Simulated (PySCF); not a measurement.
# One shape, several levels: H3O+ (SMILES [OH3+])

Wanted: a comparison of 6 runs (B3LYP/aug-cc-pVTZ, M06-2X/aug-cc-pVTZ, M06-L/aug-cc-pVTZ, PBE/aug-cc-pVTZ, TPSS/aug-cc-pVTZ, revPBE/aug-cc-pVTZ) of H3O+. The job is set up through a Python script.

The results are computed with PySCF 2.14.0.

3 further runs of the same task are left out: 3 set aside as unsound or not needed.

## 1. The molecule

H3O+ has 4 atoms, charge +1, and is taken as a singlet. As SMILES, `[OH3+]`. One bond was lengthened or shortened from a relaxed shape.

Bond lengths: O1–H2 0.978 Å, O1–H3 1.125 Å, O1–H4 0.978 Å. Angles: H2–O1–H3 113.0°, H2–O1–H4 113.0°, H3–O1–H4 113.0°.

## 2. The energy at B3LYP/aug-cc-pVTZ (run 1)

The input, start.xyz:

```xyz
4
H3O
O      0.270577    -0.009973     0.054407
H      0.307667     0.965167     0.122307
H     -0.408890    -0.368290    -0.767380
H      0.096467    -0.446723     0.912187
```

The input, input.py:

```python
from pyscf import gto, dft

system = gto.M(
    atom='start.xyz',
    max_memory=1860,
    charge=1,
    verbose=3,
    spin=0,
    basis='aug-cc-pvtz',
)

myscf = dft.RKS(system, xc='b3lyp')
myscf.grids.level = 5
myscf.conv_tol = 1e-10
myscf.kernel()
if not myscf.converged:
    myscf = myscf.newton().run(myscf.mo_coeff, myscf.mo_occ)

e_tot = myscf.e_tot
print(f'total energy: {e_tot:.8f} hartree')
```

Started as:

```console
$ OMP_NUM_THREADS=1 python input.py
```

Output:

```text
converged SCF energy = -76.7256475939786
total energy: -76.72564759 hartree
```

Run time: 8.7 s. Hardware: 1 thread of Arm Neoverse V1, shared host; peak memory 0.58 GiB.

## 3. The energy at M06-2X/aug-cc-pVTZ (run 2)

The input, job.py:

```python
from pyscf import gto, dft

mol = gto.Mole()
mol.atom = '''
O      0.511316    -0.018846     0.102814
H      0.581406     1.823901     0.231127
H     -0.772690    -0.695967    -1.450138
H      0.182296    -0.844184     1.723784
'''
mol.charge = 1
mol.basis = 'aug-cc-pvtz'
mol.unit = 'bohr'
mol.max_memory = 1860
mol.spin = 0
mol.verbose = 3
mol.build()

myscf = dft.RKS(mol)
myscf.xc = 'm06-2x'
myscf.conv_tol = 1e-10
myscf.grids.level = 5
myscf.kernel()
if not myscf.converged:
    myscf = myscf.newton().run(myscf.mo_coeff, myscf.mo_occ)

energy = myscf.e_tot
print('E = %.10f Eh' % energy)
```

Started as:

```console
$ OMP_NUM_THREADS=1 python job.py
```

Output:

```text
converged SCF energy = -76.6889094876259
E = -76.6889094876 Eh
```

Run time: 20 s. Hardware: 1 thread of Arm Neoverse V1, shared host; peak memory 0.64 GiB.

Runs 3 to 4 aren't shown in full; the table further down has their settings and results.

## 4. The energy at TPSS/aug-cc-pVTZ (run 5)

The input, calc.py:

```python
from pyscf import gto, dft

molecule = gto.M(
    atom='''
O      0.511316    -0.018846     0.102814
H      0.581406     1.823901     0.231127
H     -0.772690    -0.695967    -1.450138
H      0.182296    -0.844184     1.723784
''',
    unit='bohr',
    max_memory=1860,
    spin=0,
    basis='aug-cc-pvtz',
    verbose=4,
    charge=1,
)

myscf = dft.RKS(molecule)
myscf.xc = 'tpss'
myscf.conv_tol = 1e-10
myscf.grids.level = 5
myscf.kernel()
if not myscf.converged:
    myscf = myscf.newton().run(myscf.mo_coeff, myscf.mo_occ)

e_tot = myscf.e_tot
print('E = %.10f Eh' % e_tot)
```

Started as:

```console
$ OMP_NUM_THREADS=1 python calc.py
```

Output:

```text
PySCF version 2.14.0

[INPUT] num. atoms = 4
[INPUT] num. electrons = 10
[INPUT] charge = 1
[INPUT] spin (= nelec alpha-beta = 2S) = 0
[INPUT] symmetry False subgroup None
[INPUT] Mole.unit = bohr
[INPUT] Symbol           X                Y                Z      unit          X                Y                Z       unit  Magmom
[INPUT]  1 O      0.270576774779  -0.009972873717   0.054406825764 AA    0.511316000000  -0.018846000000   0.102814000000 Bohr   0.0
[INPUT]  2 H      0.307666805492   0.965166844174   0.122307141228 AA    0.581406000000   1.823901000000   0.231127000000 Bohr   0.0
[INPUT]  3 H     -0.408889939106  -0.368289875952  -0.767379982289 AA   -0.772690000000  -0.695967000000  -1.450138000000 Bohr   0.0
[INPUT]  4 H      0.096466888842  -0.446722934623   0.912187209349 AA    0.182296000000  -0.844184000000   1.723784000000 Bohr   0.0

nuclear repulsion = 13.346053091378
number of shells = 40
number of NR pGTOs = 133
number of NR cGTOs = 115
basis = aug-cc-pvtz
ecp = {}

******** <class 'pyscf.dft.rks.RKS'> ********
method = RKS
initial guess = minao
damping factor = 0
level_shift factor = 0
DIIS = <class 'pyscf.scf.diis.CDIIS'>
diis_start_cycle = 1
diis_space = 8
diis_damp = 0
SCF conv_tol = 1e-10
SCF conv_tol_grad = None
SCF max_cycles = 50
direct_scf = True
direct_scf_tol = 1e-13
XC library pyscf.dft.libxc version 7.0.0
    S. Lehtola, C. Steigemann, M. J.T. Oliveira, and M. A.L. Marques.,  SoftwareX 7, 1–5 (2018)
XC functionals = tpss
    J. Tao, J. P. Perdew, V. N. Staroverov, and G. E. Scuseria.,  Phys. Rev. Lett. 91, 146401 (2003)
    J. Tao, J. P. Perdew, V. N. Staroverov, and G. E. Scuseria.,  Phys. Rev. Lett. 91, 146401 (2003)
radial grids:
    Treutler-Ahlrichs [JCP 102, 346 (1995); DOI:10.1063/1.469408] (M4) radial grids

becke partition: Becke, JCP 88, 2547 (1988); DOI:10.1063/1.454033
pruning grids: <function nwchem_prune>
grids dens level: 5
symmetrized grids: False
atomic radii adjust function: <function treutler_atomic_radii_adjust>
small_rho_cutoff = 0
Set gradient conv threshold to 1e-05
Initial guess from minao.
tot grids = 113600
init E= -77.0209382487019
  HOMO = -0.441490215957053  LUMO = -0.0757636550137502  gap/eV = 9.95193
cycle= 1 E= -76.6985866554303  delta_E= 0.322  |g|= 0.447  |ddm|= 0.967
  HOMO = -0.583159945149232  LUMO = -0.303685301019293  gap/eV = 7.60489
cycle= 2 E= -76.6525393563926  delta_E= 0.046  |g|= 0.68  |ddm|= 0.556
  HOMO = -0.689460766898563  LUMO = -0.32623541307327  gap/eV = 9.88387
cycle= 3 E= -76.7292652205619  delta_E= -0.0767  |g|= 0.0645  |ddm|= 0.306
  HOMO = -0.676338098196744  LUMO = -0.317609418602419  gap/eV = 9.76150
cycle= 4 E= -76.7299804661348  delta_E= -0.000715  |g|= 0.00828  |ddm|= 0.0298
  HOMO = -0.674982127059009  LUMO = -0.317538528313991  gap/eV = 9.72654
cycle= 5 E= -76.7299918915502  delta_E= -1.14e-05  |g|= 0.000762  |ddm|= 0.00351
  HOMO = -0.675102631028434  LUMO = -0.317601022945736  gap/eV = 9.72811
cycle= 6 E= -76.7299919795042  delta_E= -8.8e-08  |g|= 9.24e-05  |ddm|= 0.000498
  HOMO = -0.6751152017069  LUMO = -0.317608149872406  gap/eV = 9.72826
cycle= 7 E= -76.7299919808164  delta_E= -1.31e-09  |g|= 2.68e-05  |ddm|= 6.03e-05
  HOMO = -0.675114354660996  LUMO = -0.317605511767285  gap/eV = 9.72831
cycle= 8 E= -76.7299919809494  delta_E= -1.33e-10  |g|= 3.92e-06  |ddm|= 1.35e-05
  HOMO = -0.675113618900225  LUMO = -0.317605467323686  gap/eV = 9.72829
cycle= 9 E= -76.7299919809527  delta_E= -3.3e-12  |g|= 1.79e-07  |ddm|= 2.01e-06
  HOMO = -0.67511361071595  LUMO = -0.317605427656373  gap/eV = 9.72829
Extra cycle  E= -76.7299919809528  delta_E= -1.14e-13  |g|= 9.97e-08  |ddm|= 2.1e-07
converged SCF energy = -76.7299919809528
E = -76.7299919810 Eh
```

It took 20 s on 1 thread of Arm Neoverse V1, shared host; peak memory 0.64 GiB.

## 5. A single-point energy at revPBE/aug-cc-pVTZ (run 6)

The input, input.py:

```python
from pyscf import gto, dft

molecule = gto.Mole()
molecule.atom = '''
O      0.511316    -0.018846     0.102814
H      0.581406     1.823901     0.231127
H     -0.772690    -0.695967    -1.450138
H      0.182296    -0.844184     1.723784
'''
molecule.unit = 'bohr'
molecule.basis = 'aug-cc-pvtz'
molecule.charge = 1
molecule.verbose = 3
molecule.max_memory = 1860
molecule.build()

ks = dft.RKS(molecule)
ks.xc = 'revpbe'
ks.grids.level = 5
ks.conv_tol = 1e-10
ks.kernel()
if not ks.converged:
    ks = ks.newton().run(ks.mo_coeff, ks.mo_occ)

etot = ks.e_tot
print('E(%s) = %.9f' % ('REVPBE', etot))
```

Started as:

```console
$ OMP_NUM_THREADS=1 python input.py
```

Output:

```text
converged SCF energy = -76.7026135222894
E(REVPBE) = -76.702613522
```

Wall time 8.7 s (1 thread of Arm Neoverse V1, shared host); peak memory 0.58 GiB.

## 6. All runs side by side

```csv
run,level,energy (Eh),HOMO energy (eV),LUMO energy (eV),HOMO–LUMO gap (eV),wall time
1,B3LYP/aug-cc-pVTZ,-76.725648,-19.95,-8.31,11.64,8.7 s
2,M06-2X/aug-cc-pVTZ,-76.688909,-22.23,-7.08,15.15,20 s
3,M06-L/aug-cc-pVTZ,-76.707347,-18.57,-8.28,10.29,20 s
4,PBE/aug-cc-pVTZ,-76.640733,-18.26,-8.91,9.34,8.1 s
5,TPSS/aug-cc-pVTZ,-76.729992,-18.37,-8.64,9.73,20 s
6,revPBE/aug-cc-pVTZ,-76.702614,-18.23,-8.92,9.31,8.7 s
```

## 7. Outcome

| quantity | value |
| --- | --- |
| run 6: total energy | -76.70261 Eh |
| run 6: HOMO energy | -18.23 eV |
| run 6: LUMO energy | -8.92 eV |
| run 6: HOMO–LUMO gap | 9.31 eV |

What this shows: The HOMO–LUMO gap runs from 9.31 eV (revPBE/aug-cc-pVTZ) to 15.15 eV (M06-2X/aug-cc-pVTZ). Totals of different functionals can't be ranked against each other. All runs together took 86 s, the longest 20 s.
